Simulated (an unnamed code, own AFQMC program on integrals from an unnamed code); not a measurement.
# SiNF (singlet): quantum Monte Carlo beside coupled cluster at distance F1–Si2 = 2.138 Å, cc-pVDZ

Aim: compute SiNF (singlet) with auxiliary-field quantum Monte Carlo on the same integrals as coupled cluster, and set the energies side by side.

Program: unnamed code, Gaussian basis, and an in-house AFQMC program on its integrals; all values are calculated. Level of theory: cc-pVDZ, frozen cores. These are calculated values, not measurements.

Plan: PBE (unrestricted); r2SCAN (unrestricted); PBE0 (unrestricted); B3LYP (unrestricted); wB97M-V (unrestricted); B2PLYP (unrestricted); CCSD(T) on RHF; Phaseless AFQMC, CISD trial on RHF; Phaseless AFQMC, single-determinant trial on RHF; UHF; CCSD(T) on UHF; Phaseless AFQMC, CISD trial on UHF; Phaseless AFQMC, single-determinant trial on UHF.

2 further runs of the same task are left out: 2 that didn't finish. Runs told in other sessions of the task aren't counted.

### 1 The system

The geometry derives from a PBE0/def2-TZVP stationary point (not a proven minimum). One bond is set to the value named and the two fragments are kept rigid.

3 atoms, charge 0, spin multiplicity 1.

Atoms are counted from 1 here; the program's logs count them from 0.

Bond lengths: Si2–N3 1.557 Å.

### 2 PBE (unrestricted)

The input, in.yaml:

```yaml
crystal:
  periodic: [false, false, false]
  atoms:
    - {symbol: F, position_ang: [0.000000, 0.000000, 1.944467]}
    - {symbol: Si, position_ang: [0.000000, 0.000000, -0.193533]}
    - {symbol: N, position_ang: [0.000000, 0.000000, -1.750933]}
basis:
  gaussian: {orbitals: cc-pVDZ}
magnetization: {spin_polarized: true, initial_magnetization: 0}
hamiltonian: {xc: {name: PBE}}
output: {orbitals: {seedname: orbitals}}
```

Started as:

```sh
dft run in.yaml --threads 1 --pin off --events-out ev --progress --plain --max-ram 1382MiB
```

The program printed:

```text
Functional definition: PBE
  name "PBE"
  cite "Perdew, Burke & Ernzerhof, Phys. Rev. Lett. 77, 3865 (1996) doi:10.1103/PhysRevLett.77.3865"
  parent pbe
  parameter kappa = 0.804
  parameter beta = 0.06672455060314922
  exchange = pbe_x(kappa = kappa, mu = beta*pi^2/3)
  correlation = pbe_c(beta = beta)
572 factors; their error is unknown
mean field evaluation 1: about -12053.2347 eV, gradient 6.2e1 eV
mean field evaluation 2: about -11909.4730 eV, gradient 1.2e2 eV
mean field evaluation 4: about -12066.5871 eV, gradient 3.0e1 eV
mean field evaluation 8: about -12072.1509 eV, gradient 5.6e0 eV
mean field evaluation 16: about -12072.2827 eV, gradient 1.4e-3 eV
mean field evaluation 32: about -12070.9544 eV, gradient 6.4e-1 eV
mean field evaluation 64: about -12072.0789 eV, gradient 3.0e0 eV
mean field -12072.28271711 eV, -443.6482069666 hartree, gradient 2.0e-5 eV, S^2 0.000000; 11 other end points of the search recorded, 0 dependent functions left out
reference -12072.28273952 eV, -443.6482077904 hartree; 15, 15 occupied and 31, 31 virtual orbitals, 572 factors
Total energy: -12072.28273952 eV, -443.6482077904 hartree
```

Wall time 7 s (1 thread of Arm Neoverse V1, shared host).

From the report: ⟨S²⟩ of the determinant 0.000 (pure singlet: 0.00).

### 3 r2SCAN (unrestricted)

in.yaml: that of step 2 with these lines changed.

```diff
@@ -9,3 +9,2 @@
 magnetization: {spin_polarized: true, initial_magnetization: 0}
-hamiltonian: {xc: {name: PBE}}
-output: {orbitals: {seedname: orbitals}}
+hamiltonian: {xc: {name: r2SCAN}}
```

Launched as before.

The program printed:

```text
Functional definition: r2SCAN
  name "r2SCAN"
  cite "Furness, Kaplan, Ning, Perdew & Sun, J. Phys. Chem. Lett. 11, 8208 (2020) doi:10.1021/acs.jpclett.0c02405"
  cite "Furness, Kaplan, Ning, Perdew & Sun, J. Phys. Chem. Lett. 11, 9248 (2020) doi:10.1021/acs.jpclett.0c03077"
  parent r2scan
  parameter k0 = 0.174
  parameter k1 = 0.065
  parameter a1 = 4.9479
  exchange = r2scan_x(k0 = k0, k1 = k1, a1 = a1)
  correlation = r2scan_c
572 factors; their error is unknown
mean field evaluation 1: about -12060.6743 eV, gradient 5.8e1 eV
mean field evaluation 2: about -11934.2713 eV, gradient 1.1e2 eV
mean field evaluation 4: about -12074.4688 eV, gradient 2.0e1 eV
mean field evaluation 8: about -12077.4542 eV, gradient 1.6e0 eV
mean field evaluation 16: about -12077.4499 eV, gradient 9.5e-5 eV
mean field evaluation 32: about -12076.4908 eV, gradient 1.0e0 eV
mean field -12077.44990458 eV, -443.8380976038 hartree, gradient 1.8e-6 eV, S^2 0.000000; 5 other end points of the search recorded, 0 dependent functions left out
reference -12077.44991194 eV, -443.8380978742 hartree; 15, 15 occupied and 31, 31 virtual orbitals, 572 factors
Total energy: -12077.44991194 eV, -443.8380978742 hartree
```

It took 11 s on 1 thread of Arm Neoverse V1, shared host.

From the report: ⟨S²⟩ of the determinant 0.000 (pure singlet: 0.00).

### 4 PBE0 (unrestricted)

in.yaml: that of step 3 with these lines changed.

```diff
@@ -9,2 +9,3 @@
 magnetization: {spin_polarized: true, initial_magnetization: 0}
-hamiltonian: {xc: {name: r2SCAN}}
+hamiltonian: {xc: {name: PBE0}}
+output: {orbitals: {seedname: orbitals}}
```

Launched as before.

The program printed:

```text
Functional definition: PBE0
  name "PBE0"
  cite "Adamo & Barone, J. Chem. Phys. 110, 6158 (1999) doi:10.1063/1.478522"
  cite "Perdew, Burke & Ernzerhof, Phys. Rev. Lett. 77, 3865 (1996) doi:10.1103/PhysRevLett.77.3865"
  parent pbe
  parameter a = 0.25
  parameter kappa = 0.804
  parameter beta = 0.06672455060314922
  exchange = (1 - a)*pbe_x(kappa = kappa, mu = beta*pi^2/3) + a*exact_x
  correlation = pbe_c(beta = beta)
450 factors; integrals over basis functions are off by at most 7.5e-4 eV
mean field evaluation 1: about -12058.9322 eV, gradient 5.2e1 eV
mean field evaluation 2: about -11958.6768 eV, gradient 1.1e2 eV
mean field evaluation 4: about -12070.4625 eV, gradient 1.5e1 eV
mean field evaluation 8: about -12072.0836 eV, gradient 5.5e-1 eV
mean field evaluation 16: about -12072.0849 eV, gradient 3.2e-5 eV
mean field evaluation 32: about -12072.0862 eV, gradient 2.3e-1 eV
mean field evaluation 64: about -12072.0705 eV, gradient 5.0e-1 eV
mean field -12072.08722433 eV, -443.6410227393 hartree, gradient 1.1e-6 eV, S^2 0.081536; 5 other end points of the search recorded, 0 dependent functions left out
reference -12072.08724063 eV, -443.6410233384 hartree; 15, 15 occupied and 31, 31 virtual orbitals, 450 factors
Total energy: -12072.08724063 eV, -443.6410233384 hartree
```

It took 7 s on 1 thread of Arm Neoverse V1, shared host.

From the report: ⟨S²⟩ of the determinant 0.082 (pure singlet: 0.00).

### 5 B3LYP (unrestricted)

in.yaml: that of step 4 with these lines changed.

```diff
@@ -9,3 +9,2 @@
 magnetization: {spin_polarized: true, initial_magnetization: 0}
-hamiltonian: {xc: {name: PBE0}}
-output: {orbitals: {seedname: orbitals}}
+hamiltonian: {xc: {name: B3LYP}}
```

Launched as before.

The program printed:

```text
Functional definition: B3LYP
  name "B3LYP"
  cite "Stephens, Devlin, Chabalowski & Frisch, J. Phys. Chem. 98, 11623 (1994) doi:10.1021/j100096a001"
  cite "Becke, Phys. Rev. A 38, 3098 (1988) doi:10.1103/PhysRevA.38.3098"
  cite "Lee, Yang & Parr, Phys. Rev. B 37, 785 (1988) doi:10.1103/PhysRevB.37.785"
  cite "Vosko, Wilk & Nusair, Can. J. Phys. 58, 1200 (1980) doi:10.1139/p80-159"
  parameter a0 = 0.2
  parameter ax = 0.72
  parameter ac = 0.81
  exchange = (1 - a0 - ax)*slater_x + ax*b88_x + a0*exact_x
  correlation = (1 - ac)*vwn_rpa_c + ac*lyp_c
450 factors; integrals over basis functions are off by at most 7.5e-4 eV
mean field evaluation 1: about -12064.8862 eV, gradient 5.6e1 eV
mean field evaluation 2: about -11950.9909 eV, gradient 1.1e2 eV
mean field evaluation 4: about -12077.7661 eV, gradient 2.0e1 eV
mean field evaluation 8: about -12080.3169 eV, gradient 2.0e-1 eV
mean field evaluation 16: about -12080.3672 eV, gradient 7.4e-5 eV
mean field evaluation 32: about -12079.7330 eV, gradient 4.5e0 eV
mean field -12080.36716368 eV, -443.9453048981 hartree, gradient 2.2e-6 eV, S^2 0.000000; 2 other end points of the search recorded, 0 dependent functions left out
reference -12080.36732368 eV, -443.9453107781 hartree; 15, 15 occupied and 31, 31 virtual orbitals, 450 factors
Total energy: -12080.36732368 eV, -443.9453107781 hartree
```

Run time: 2.5 s. Hardware: 1 thread of Arm Neoverse V1, shared host.

From the report: ⟨S²⟩ of the determinant 0.000 (pure singlet: 0.00).

### 6 wB97M-V (unrestricted)

in.yaml: that of step 5 with these lines changed.

```diff
@@ -9,2 +9,3 @@
 magnetization: {spin_polarized: true, initial_magnetization: 0}
-hamiltonian: {xc: {name: B3LYP}}
+hamiltonian: {xc: {name: wB97M-V}}
+output: {orbitals: {seedname: orbitals}}
```

Launched as before.

The program printed:

```text
Functional definition: wB97M-V
  name "wB97M-V"
  cite "Mardirossian & Head-Gordon, J. Chem. Phys. 144, 214110 (2016) doi:10.1063/1.4952647"
  cite "Becke, J. Chem. Phys. 107, 8554 (1997) doi:10.1063/1.475007"
  cite "Vydrov & Van Voorhis, J. Chem. Phys. 133, 244103 (2010) doi:10.1063/1.3521275"
  # Of w^i u^j: cxij and so on, Table III.
  parameter omega = 0.3/bohr
  parameter cx = 0.15
  parameter cx01 = 1.007
  parameter cx10 = 0.259
  parameter css00 = 0.443
  parameter css04 = -1.437
  parameter css10 = -4.535
  parameter css20 = -3.390
  parameter css43 = 4.278
  parameter cos00 = 1.000
  parameter cos10 = 1.358
  parameter cos20 = 2.924
  parameter cos21 = -8.812
  parameter cos60 = -1.390
  parameter cos61 = 9.142
  parameter b = 6.0
  parameter c = 0.01
  gx(w, u) = 1 - cx + cx01*u + cx10*w
  gss(w, u) = css00 + css04*u^4 + css10*w + css20*w^2 + css43*w^4*u^3
  gos(w, u) = cos00 + cos10*w + (cos20 + cos21*u)*w^2 + (cos60 + cos61*u)*w^6
  exchange = spin_sum(e_x_unif_sr(omega)*gx(b97_w, b97_u_x)) + cx*exact_x_sr(omega) + exact_x_lr(omega)
  correlation = spin_sum(e_c_pw_mod_same_spin*gss(b97_w, b97_u_same))
      + integral(e_c_pw_mod_opposite_spin*gos(b97_w_opposite, b97_u_opposite)) + vv10(b, c)
450 factors; integrals over basis functions are off by at most 7.5e-4 eV
115 factors; integrals over basis functions are off by at most 1.4e-5 eV
mean field evaluation 1: about -12069.3831 eV, gradient 4.3e1 eV
mean field evaluation 2: about -12039.8645 eV, gradient 8.3e1 eV
mean field evaluation 4: about -12078.0874 eV, gradient 3.5e0 eV
mean field evaluation 8: about -12078.1768 eV, gradient 1.5e-1 eV
mean field evaluation 16: about -12078.1776 eV, gradient 3.7e-4 eV
mean field evaluation 32: about -12078.0082 eV, gradient 1.1e0 eV
mean field -12078.17757041 eV, -443.8648388297 hartree, gradient 2.6e-6 eV, S^2 0.000000; 2 other end points of the search recorded, 0 dependent functions left out
reference -12078.17759741 eV, -443.8648398221 hartree; 15, 15 occupied and 31, 31 virtual orbitals, 450 factors
Total energy: -12078.17759741 eV, -443.8648398221 hartree
```

Run time: 12 s. Hardware: 1 thread of Arm Neoverse V1, shared host.

From the report: ⟨S²⟩ of the determinant 0.000 (pure singlet: 0.00).

### 7 B2PLYP (unrestricted)

in.yaml: that of step 6 with these lines changed.

```diff
@@ -9,3 +9,3 @@
 magnetization: {spin_polarized: true, initial_magnetization: 0}
-hamiltonian: {xc: {name: wB97M-V}}
-output: {orbitals: {seedname: orbitals}}
+hamiltonian: {xc: {name: B2PLYP}}
+correlation: {electrons: outside_noble_gas}
```

Launched as before.

The program printed:

```text
Functional definition: B2PLYP
  name "B2PLYP"
  cite "Grimme, J. Chem. Phys. 124, 034108 (2006) doi:10.1063/1.2148954"
  cite "Becke, Phys. Rev. A 38, 3098 (1988) doi:10.1103/PhysRevA.38.3098"
  cite "Lee, Yang & Parr, Phys. Rev. B 37, 785 (1988) doi:10.1103/PhysRevB.37.785"
  parameter a = 0.53
  parameter c = 0.27
  exchange = (1 - a)*b88_x + a*exact_x
  correlation = (1 - c)*lyp_c + c*(mp2_os + mp2_ss)
450 factors; integrals over basis functions are off by at most 7.5e-4 eV
mean field evaluation 1: about -12059.3915 eV, gradient 4.4e1 eV
mean field evaluation 2: about -12059.4296 eV, gradient 4.4e1 eV
mean field evaluation 4: about -12064.3265 eV, gradient 3.2e1 eV
mean field evaluation 8: about -12068.7156 eV, gradient 4.8e-1 eV
mean field evaluation 16: about -12068.7174 eV, gradient 1.8e-4 eV
mean field evaluation 32: about -12068.9813 eV, gradient 2.5e-1 eV
mean field evaluation 64: about -12068.9854 eV, gradient 8.6e-3 eV
mean field evaluation 96: about -12068.9805 eV, gradient 3.4e-1 eV
mean field evaluation 128: about -12068.6767 eV, gradient 3.0e0 eV
mean field evaluation 160: about -12064.7195 eV, gradient 2.7e0 eV
mean field evaluation 192: about -12068.4580 eV, gradient 3.1e-1 eV
mean field -12068.98537225 eV, -443.5270317779 hartree, gradient 7.9e-6 eV, S^2 0.692341; 11 other end points of the search recorded, 0 dependent functions left out
7 core orbitals not correlated: weight in the atoms' cores, before any rotation towards them, 1.000 or more for the frozen orbitals, at most 0.000 for the correlated occupied ones
reference -12068.98547286 eV, -443.5270354754 hartree; 8, 8 occupied and 31, 31 virtual orbitals, 450 factors
second order -15.29906409 eV of doubles, -0.00000000 eV of singles
Total energy: -12073.11622016 eV, -443.6788376389 hartree
```

It took 14 s on 1 thread of Arm Neoverse V1, shared host.

From the report: ⟨S²⟩ of the determinant 0.692 (pure singlet: 0.00). The determinant of B2PLYP (⟨S²⟩ 0.69) is far from a pure spin state, so its energy mixes those of several spin states; that is harmless only where they are near-degenerate.

### 8 CCSD(T) on RHF

in.yaml: that of step 7 with these lines changed.

```diff
@@ -8,4 +8,3 @@
   gaussian: {orbitals: cc-pVDZ}
-magnetization: {spin_polarized: true, initial_magnetization: 0}
-hamiltonian: {xc: {name: B2PLYP}}
-correlation: {electrons: outside_noble_gas}
+magnetization: {spin_polarized: false}
+correlation: {method: ccsd_t, electrons: outside_noble_gas, hamiltonian_folder: ham}
```

The command is unchanged.

The program printed:

```text
Functional definition: HF
  name "HF"
  cite "Fock, Z. Phys. 61, 126 (1930) doi:10.1007/BF01340294"
  parent pbe
  exchange = exact_x
  correlation = 0
450 factors; integrals over basis functions are off by at most 7.5e-4 eV
mean field evaluation 1: about -12039.0762 eV, gradient 4.5e1 eV
mean field evaluation 2: about -12039.0802 eV, gradient 4.5e1 eV
mean field evaluation 4: about -12043.6199 eV, gradient 1.1e1 eV
mean field evaluation 8: about -12043.8595 eV, gradient 3.9e-1 eV
mean field evaluation 16: about -12039.0762 eV, gradient 4.5e1 eV
mean field evaluation 32: about -12040.6779 eV, gradient 2.7e-3 eV
mean field evaluation 64: about -12040.6300 eV, gradient 3.3e0 eV
mean field evaluation 96: about -12043.8611 eV, gradient 6.7e-1 eV
mean field -12043.86407754 eV, -442.6038412255 hartree, gradient 1.1e-6 eV, S^2 0.000000; 3 other end points of the search recorded, 0 dependent functions left out; unrestricted orbitals would lower it
mean field evaluation 128: about -12043.9699 eV, gradient 4.5e0 eV
determinant -12043.86407754 eV, -442.6038412255 hartree, with singles and doubles -12057.31364352 eV, -443.0981036586 hartree
determinant -12040.67788931 eV, -442.4867509676 hartree, with singles and doubles -12052.34875950 eV, -442.9156475364 hartree
unrestricted determinant -12045.25198463 eV, -442.6548458700 hartree, S^2 1.4140
7 core orbitals not correlated: weight in the atoms' cores, before any rotation towards them, 1.000 or more for the frozen orbitals, at most 0.000 for the correlated occupied ones
reference -12043.86407754 eV, -442.6038412255 hartree; 8, 8 occupied and 31, 31 virtual orbitals, 450 factors
second order -13.86071189 eV of doubles, -0.00000000 eV of singles
cycle   1  -13.45126055 eV  change   -1.7e-3 eV  update   2.8e-3
cycle   2  -13.45067524 eV  change    5.9e-4 eV  update   1.4e-3
cycle   3  -13.45150591 eV  change   -8.3e-4 eV  update   1.2e-3
cycle   4  -13.45172840 eV  change   -2.2e-4 eV  update   3.5e-4
cycle   5  -13.45268036 eV  change   -9.5e-4 eV  update   1.5e-4
cycle   6  -13.45263194 eV  change    4.8e-5 eV  update   6.4e-5
cycle   7  -13.45255294 eV  change    7.9e-5 eV  update   2.6e-5
cycle   8  -13.45255121 eV  change    1.7e-6 eV  update   1.4e-5
cycle   9  -13.45253622 eV  change    1.5e-5 eV  update   4.2e-6
perturbative correction -0.79351233 eV, -0.0291610402 hartree
Total energy: -12058.11012609 eV, -443.1273738532 hartree
```

It took 1.6 s on 1 thread of Arm Neoverse V1, shared host.

From the report: correlation -14.2460 eV; T1 0.036; largest double amplitude 0.15.

This run also writes the integrals to the folder ham.

### 9 Phaseless AFQMC, CISD trial on RHF

It reads the integrals that the CCSD(T) run on this determinant wrote.

Started as:

```sh
afqmc ham --method phaseless --trial cisd --walkers 60 --populations 1 --least-time 40 --time-step 0.005 --steps-per-block 50 --equilibration-blocks 40 --max-blocks 300 --target-error 0.00096 --factor-cut 1e-05 --seed 736 --release-times 0.24,0.51,0.99,1.62,2.4 --release-step 0.03 --release-every 4 --taylor-order 6
```

The program printed:

```text
orbitals 39  electrons 8 8  factors 277 of 450
reference energy -442.60384123 Eh
CCSD correlation -0.49437108 Eh in 15 cycles, weight of the determinant in the CISD state 0.7827
energy of the start -443.098213 Eh
 block  time / (1/Eh)  mean weight  energy / Eh
     1     0.250  0.9978  -443.088419
     2     0.500  0.9989  -443.103963
     3     0.750  0.9970  -443.111587
     4     1.000  0.9986  -443.117353
     5     1.250  1.0025  -443.111521
     6     1.500  0.9988  -443.105441
     7     1.750  1.0002  -443.138691
     8     2.000  1.0004  -443.149927
     9     2.250  0.9988  -443.151117
    10     2.500  0.9989  -443.142392
    17     4.250  1.0019  -443.104025
    25     6.250  0.9973  -443.141770
    33     8.250  1.0015  -443.128561
    41    10.250  0.9998  -443.137508
    49    12.250  0.9989  -443.118212
    57    14.250  1.0015  -443.120584
    65    16.250  1.0047  -443.122284
    73    18.250  1.0001  -443.093408
    81    20.250  1.0001  -443.143291
    89    22.250  0.9972  -443.185646
    97    24.250  0.9986  -443.163954
   105    26.250  0.9941  -443.144553
   113    28.250  0.9996  -443.106720
   121    30.250  1.0008  -443.099751
   129    32.250  0.9973  -443.090560
   137    34.250  0.9962  -443.099329
   145    36.250  1.0024  -443.137408
   153    38.250  0.9992  -443.107608
   161    40.250  0.9985  -443.109040
   169    42.250  0.9997  -443.101516
   177    44.250  0.9993  -443.119467
   185    46.250  1.0000  -443.129203
   193    48.250  0.9997  -443.129748
   201    50.250  1.0008  -443.098446
   209    52.250  0.9966  -443.129339
   217    54.250  1.0017  -443.130925
   225    56.250  1.0030  -443.344701
   233    58.250  1.0001  -443.105100
   241    60.250  1.0016  -443.127181
   249    62.250  1.0062  -443.130978
   257    64.250  0.9996  -443.125766
   265    66.250  0.9948  -443.131190
   273    68.250  0.9988  -443.118960
   281    70.250  0.9992  -443.116288
   289    72.250  0.9992  -443.122694
   297    74.250  0.9958  -443.099405
   305    76.250  1.0001  -443.107150
   313    78.250  0.9999  -443.107524
   321    80.250  0.9975  -443.155838
   329    82.250  1.0003  -443.188162
   337    84.250  1.0019  -443.129938
blocks merged  error / Eh  count
     1  0.001547  300
     2  0.001811  150
     4  0.002216  75
     8  0.002381  37
    16  0.002800  18
    32  0.003368  9
released: time / (1/Eh)  energy / Eh  error  mean overlap
  0.24  -443.129878  0.003364  1.0050
  0.51  -443.131321  0.002952  0.9871
  0.99  -443.131413  0.003515  0.9766
  1.62  -443.129201  0.003231  1.0024
  2.40  -443.128442  0.005953  1.0423
energy -443.127784 +/- 0.002800 Eh
```

Energy -12058.1213 ± 0.0762 eV. Caveats: constraint bias not in the error; error above the target. The error still grows with block length (0.0648 to 0.0916 eV), so the bar may be too small.

### 10 Phaseless AFQMC, single-determinant trial on RHF

It reads the integrals that the CCSD(T) run on this determinant wrote.

Started as:

```sh
afqmc ham --method phaseless --trial hf --walkers 120 --populations 1 --least-time 40 --time-step 0.005 --steps-per-block 20 --equilibration-blocks 160 --max-blocks 600 --target-error 0.00288 --factor-cut 1e-05 --seed 6879 --taylor-order 6
```

The program printed:

```text
orbitals 39  electrons 8 8  factors 277 of 450
reference energy -442.60384123 Eh
CCSD correlation -0.49437108 Eh in 15 cycles, weight of the determinant in the CISD state 0.7827
energy of the start -442.603841 Eh
 block  time / (1/Eh)  mean weight  energy / Eh
     1     0.100  1.0022  -442.746422
     2     0.200  1.0049  -442.841183
     3     0.300  1.0049  -442.901576
     4     0.400  1.0033  -442.923160
     5     0.500  1.0016  -442.947773
     6     0.600  0.9994  -442.941586
     7     0.700  1.0029  -442.954366
     8     0.800  0.9997  -442.965439
     9     0.900  1.0011  -443.011425
    10     1.000  0.9986  -443.007927
    20     2.000  1.0005  -443.103613
    39     3.900  0.9996  -443.296680
    58     5.800  0.9995  -443.189315
    77     7.700  1.0001  -443.096421
    96     9.600  1.0021  -443.277732
   115    11.500  1.0007  -443.098353
   134    13.400  0.9987  -443.107074
   153    15.300  0.9980  -443.123862
   172    17.200  1.0024  -443.167209
   191    19.100  0.9995  -443.096646
   210    21.000  0.9990  -443.133334
   229    22.900  0.9993  -443.095214
   248    24.800  0.9975  -443.193984
   267    26.700  1.0026  -443.058105
   286    28.600  0.9999  -443.025509
   305    30.500  1.0035  -443.053187
   324    32.400  1.0010  -443.129959
   343    34.300  1.0006  -443.178112
   362    36.200  0.9973  -443.131309
   381    38.100  1.0049  -443.198718
   400    40.000  0.9998  -443.135754
   419    41.900  1.0007  -443.146100
   438    43.800  1.0003  -443.087862
   457    45.700  1.0017  -443.068532
   476    47.600  0.9990  -443.129981
   495    49.500  1.0044  -443.215968
   514    51.400  1.0000  -443.094358
   533    53.300  1.0019  -443.134700
   552    55.200  0.9975  -443.345321
   571    57.100  1.0009  -443.131116
   590    59.000  0.9981  -443.109683
   609    60.900  0.9958  -443.120225
   628    62.800  0.9994  -443.051240
   647    64.700  1.0000  -443.135065
   666    66.600  0.9971  -443.074477
   685    68.500  0.9959  -443.279187
   704    70.400  0.9955  -443.104721
   723    72.300  0.9987  -443.124597
   742    74.200  1.0030  -443.168735
blocks merged  error / Eh  count
     1  0.002555  600
     2  0.003397  300
     4  0.004461  150
     8  0.005807  75
    16  0.006850  37
    32  0.008794  18
    64  0.009766  9
energy -443.127592 +/- 0.008794 Eh
```

Energy -12058.1161 ± 0.2393 eV. The run doesn't count as converged. Caveats: constraint bias not in the error; error not settled; error above the target.

(Part 1 of 2 ends here.)
